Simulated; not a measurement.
**CH₃O (doublet): inputs that go wrong**

3 inputs are run for CH₃O (doublet) as typed; the log has to tell whether the result can be used and what must change.

Program: an electronic-structure code, Gaussian basis. Level of theory: the settings change from run to run. These are calculated values, not measurements.

## Step 1: What is computed

The geometry is a PBE0/def2-TZVP stationary point (not a proven minimum).

5 atoms, charge 0, spin multiplicity 2.

Atoms are counted from 1 here; the program's logs count them from 0.

Bond lengths: O1–C2 1.356 Å, C2–H3 1.104 Å, C2–H4 1.098 Å, C2–H5 1.104 Å. Angles: O1–C2–H3 108.9°, O1–C2–H4 114.9°, O1–C2–H5 108.9°, H3–C2–H4 110.0°, H3–C2–H5 103.7°, H4–C2–H5 110.0°.

## Step 2: Attempt 1

in.yaml reads:

```yaml
crystal:
  periodic: [false, false, false]
  atoms:
    - {symbol: O, position_ang: [0.000000, 0.001105, 0.695061]}
    - {symbol: C, position_ang: [0.000000, 0.009438, -0.660775]}
    - {symbol: H, position_ang: [0.868643, -0.569422, -1.021453]}
    - {symbol: H, position_ang: [0.000000, 1.008845, -1.116196]}
    - {symbol: H, position_ang: [-0.868643, -0.569422, -1.021453]}
basis:
  gaussian: {orbitals: STO-3G}
correlation: {method: fic_mrcisd_q, electrons: valence, active_space: {window: {electrons: 3, orbitals: 3}}}
scf: {lower_state_search: light}
magnetization: {spin_polarized: true, initial_magnetization: 1}
```

Run with:

```sh
$ dft run in.yaml --threads 1 --pin off --events-out ev --progress --plain --max-ram 2393MiB
```

Standard output:

```text
Error: invalid value for `correlation.active_space`: it starts from restricted Hartree–Fock orbitals; set hamiltonian.xc: hf without magnetization.spin_polarized
```

Run time: 0.03 s. Hardware: 1 thread of Arm Neoverse V2, shared host.

Diagnosis: The run was refused. An active space is asked on unrestricted orbitals. Cure: drop spin_polarized: true.

## Step 3: Attempt 2

in.yaml reads:

```yaml
crystal:
  periodic: [false, false, false]
  atoms:
    - {symbol: O, position_ang: [0.000000, 0.001105, 0.695061]}
    - {symbol: C, position_ang: [0.000000, 0.009438, -0.660775]}
    - {symbol: H, position_ang: [0.868643, -0.569422, -1.021453]}
    - {symbol: H, position_ang: [0.000000, 1.008845, -1.116196]}
    - {symbol: H, position_ang: [-0.868643, -0.569422, -1.021453]}
basis:
  gaussian: {orbitals: cc-pVDZ, point_charges: [{charge: 0.50, position_ang: [5.416, 0.263, -0.910]}]}
magnetization: {spin_polarized: false, initial_magnetization: 1}
correlation: {active_space: {window: {electrons: 2, orbitals: 200}}}
```

The command is unchanged.

Standard output:

```text
Functional definition: HF
  name "HF"
  cite "Fock, Z. Phys. 61, 126 (1930) doi:10.1007/BF01340294"
  parent pbe
  exchange = exact_x
  correlation = 0
386 factors; integrals over basis functions are off by at most 9.7e-4 eV
mean field evaluation 1: about -3110.6684 eV, gradient 2.2e1 eV
mean field evaluation 2: about -3110.7322 eV, gradient 2.2e1 eV
mean field evaluation 4: about -3113.4478 eV, gradient 4.2e0 eV
mean field evaluation 8: about -3113.6295 eV, gradient 3.0e-1 eV
mean field evaluation 16: about -3110.9853 eV, gradient 2.0e1 eV
mean field evaluation 32: about -3113.6289 eV, gradient 4.7e-2 eV
mean field -3113.63034235 eV, -114.4238045869 hartree, gradient 2.0e-6 eV, S^2 0.750000; 4 other end points of the search recorded, 0 dependent functions left out
reference -3113.63034235 eV, -114.4238045869 hartree; 9, 8 occupied and 34, 35 virtual orbitals, 386 factors
Error: 2 electrons in 200 orbitals form no window around the highest filled level of the reference
```

It took 0.27 s on 1 thread of Arm Neoverse V2, shared host.

**Diagnosis.** The run stopped with an error. The active window can't be built from these electrons and orbitals. Fix: choose counts that fit the spin, the electrons and the basis.

## Step 4: Attempt 3

in.yaml reads:

```yaml
crystal:
  periodic: [false, false, false]
  atoms:
    - {symbol: O, position_ang: [0.000000, 0.000585, 0.367826]}
    - {symbol: C, position_ang: [0.000000, 0.004995, -0.349682]}
    - {symbol: H, position_ang: [0.459686, -0.301338, -0.540553]}
    - {symbol: H, position_ang: [0.000000, 0.533881, -0.590691]}
    - {symbol: H, position_ang: [-0.459686, -0.301338, -0.540553]}
basis:
  gaussian: {orbitals: cc-pVDZ}
magnetization: {spin_polarized: false, initial_magnetization: 1}
hamiltonian: {xc: {name: PBE}}
correlation: {method: ccsd_t, electrons: all}
accuracy: high
output: {forces: true}
```

Same command.

Standard output:

```text
Functional definition: PBE
  name "PBE"
  cite "Perdew, Burke & Ernzerhof, Phys. Rev. Lett. 77, 3865 (1996) doi:10.1103/PhysRevLett.77.3865"
  parent pbe
  parameter kappa = 0.804
  parameter beta = 0.06672455060314922
  exchange = pbe_x(kappa = kappa, mu = beta*pi^2/3)
  correlation = pbe_c(beta = beta)
883 factors; integrals over basis functions are off by at most 2.8e-9 eV
mean field evaluation 1: about -3011.0514 eV, gradient 1.1e2 eV
mean field evaluation 2: about -3011.0381 eV, gradient 1.1e2 eV
mean field evaluation 4: about -3028.6874 eV, gradient 4.5e1 eV
mean field evaluation 8: about -3032.3141 eV, gradient 1.3e0 eV
mean field evaluation 16: about -3032.3128 eV, gradient 1.2e-6 eV
mean field evaluation 32: about -3031.8795 eV, gradient 7.5e-1 eV
mean field evaluation 64: about -2990.7090 eV, gradient 7.9e1 eV
mean field -3032.31282916 eV, -111.4354410961 hartree, gradient 2.5e-8 eV, S^2 0.750000; 5 other end points of the search recorded, 0 dependent functions left out
mean field evaluation 96: about -3013.9634 eV, gradient 1.6e0 eV
mean field evaluation 128: about -3018.4725 eV, gradient 2.9e-1 eV
reference -3018.03218454 eV, -110.9106370862 hartree; 9, 8 occupied and 34, 35 virtual orbitals, 883 factors
second order -7.93575262 eV of doubles, -0.32830674 eV of singles
cycle   1  -8.36511491 eV  change   -9.9e-2 eV  update   4.2e-2
cycle   2  -8.47236357 eV  change   -1.1e-1 eV  update   1.4e-2
cycle   3  -8.50710849 eV  change   -3.5e-2 eV  update   4.2e-3
cycle   4  -8.50688769 eV  change    2.2e-4 eV  update   1.7e-3
cycle   5  -8.50674798 eV  change    1.4e-4 eV  update   6.6e-4
cycle   6  -8.50702112 eV  change   -2.7e-4 eV  update   2.0e-4
cycle   7  -8.50704815 eV  change   -2.7e-5 eV  update   6.5e-5
cycle   8  -8.50704700 eV  change    1.2e-6 eV  update   2.6e-5
cycle   9  -8.50704856 eV  change   -1.6e-6 eV  update   1.1e-5
cycle  10  -8.50704583 eV  change    2.7e-6 eV  update   4.7e-6
cycle  11  -8.50704805 eV  change   -2.2e-6 eV  update   2.3e-6
cycle  12  -8.50704740 eV  change    6.5e-7 eV  update   8.6e-7
cycle  13  -8.50704735 eV  change    4.8e-8 eV  update   3.8e-7
cycle  14  -8.50704726 eV  change    9.6e-8 eV  update   1.8e-7
cycle  15  -8.50704722 eV  change    3.8e-8 eV  update   7.7e-8
cycle  16  -8.50704721 eV  change    5.9e-9 eV  update   3.1e-8
cycle  17  -8.50704720 eV  change    7.5e-9 eV  update   1.6e-8
cycle  18  -8.50704722 eV  change   -1.2e-8 eV  update   1.0e-8
cycle  19  -8.50704720 eV  change    2.0e-8 eV  update   4.2e-8
cycle  20  -8.50704720 eV  change   -6.2e-9 eV  update   1.0e-8
cycle  21  -8.50704720 eV  change    2.7e-9 eV  update   3.1e-9
cycle  22  -8.50704720 eV  change  -9.9e-10 eV  update   1.8e-9
perturbative correction -0.14252123 eV, -0.0052375585 hartree
the calculation of the forces begins
Total energy: -3026.68175297 eV, -111.2285028631 hartree
Atom 0 at     0.000000     0.000585     0.367826 Å, force     0.000000    -1.391689   315.640250 eV/Å
Atom 1 at     0.000000     0.004995    -0.349682 Å, force    -0.000000    14.636787  -186.783590 eV/Å
Atom 2 at     0.459686    -0.301338    -0.540553 Å, force    73.029695   -50.931692   -39.887066 eV/Å
Atom 3 at     0.000000     0.533881    -0.590691 Å, force    -0.000000    88.618286   -49.082528 eV/Å
Atom 4 at    -0.459686    -0.301338    -0.540553 Å, force   -73.029695   -50.931692   -39.887066 eV/Å
Dipole moment:     0.000000    -0.070707    -0.146472 e Å
```

It took 19 s on 1 thread of Arm Neoverse V2, shared host; peak memory 0.28 GiB.

**Diagnosis.** The run converged, which proves nothing about the input. The coordinates are scaled by the bohr-ångström factor. The shortest distance is 0.58 Å, against 1.10 Å in the geometry of step 1. Its energy belongs to another geometry. To mend it, restore the coordinates in ångström.

## Step 5: Summary

```tsv
attempt	level	ended	cause	time
1	MRCISD+Q(3,3)/STO-3G	refused	an active space is asked on unrestricted orbitals	0.03 s
2	CASSCF(2,200)/cc-pVDZ	stopped by an error	the active window can't be built from these electrons and orbitals	0.27 s
3	CCSD(T)/cc-pVDZ	converged	the coordinates are scaled by the bohr-ångström factor	19 s
```

1 refused, 1 stopped by an error, 1 converged. The input that converges on a wrong geometry or spin is the dangerous one: no error points at it, so geometry and ⟨S²⟩ have to be checked.
